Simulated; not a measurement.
PtSe₂ (CdI2 type): measured values beside static-lattice DFT from the program (plane waves, PAW), each functional on its own relaxed cell.

Basis and source of the measured values:
- a, c: temperature not stated; as given in Torbjörn Björkman, The Journal of Chemical Physics (2014), arXiv:1406.2436
- gap: semimetal, ARPES; temperature not stated; as given in Two-dimensional noble-metal chalcogenides and phosphochalcogenides, Angew. Chem. Int. Ed. (2020), anie201914886, PMC7463173

```tsv
quantity	measured	PBE	PBE+D3(BJ)	r²SCAN
a (Å)	3.727	3.752	3.773	___
c (Å)	5.074	6.483	4.816	___
gap (eV)	0.00	0.81	0.00	___
```

**Question.** Fill in the missing entries.

**Answer.** 
- a (Å), r²SCAN: 3.717
- c (Å), r²SCAN: 5.829
- gap (eV), r²SCAN: 0.55

PBE and r²SCAN without a dispersion correction bind the layers too weakly, so c comes out far too long. The gaps they show belong to these widened cells: PtSe₂ is a semimetal at its measured spacing, and its gap opens as the layers move apart.

Where the basis is not the static lattice, differences also hold thermal and zero-point effects, which the calculations leave out.

Relaxed far from the usual cell of the phase: PtSe2, CdI2 type with PBE. Weakly bound layers, chains or molecules computed without a dispersion correction, so cells and soft constants are ill determined: PtSe2, CdI2 type with PBE; PtSe2, CdI2 type with r²SCAN. All cells were relaxed under the symmetry of their starts (and spin orders); stability against distortions was not tested throughout. Rows with no word on spin ran without spin polarisation. Scalar-relativistic: spin–orbit coupling is off unless named, which matters more the heavier the elements.

Potentials: the later of the program's two PAW sets.

The program is a plane-wave DFT code.
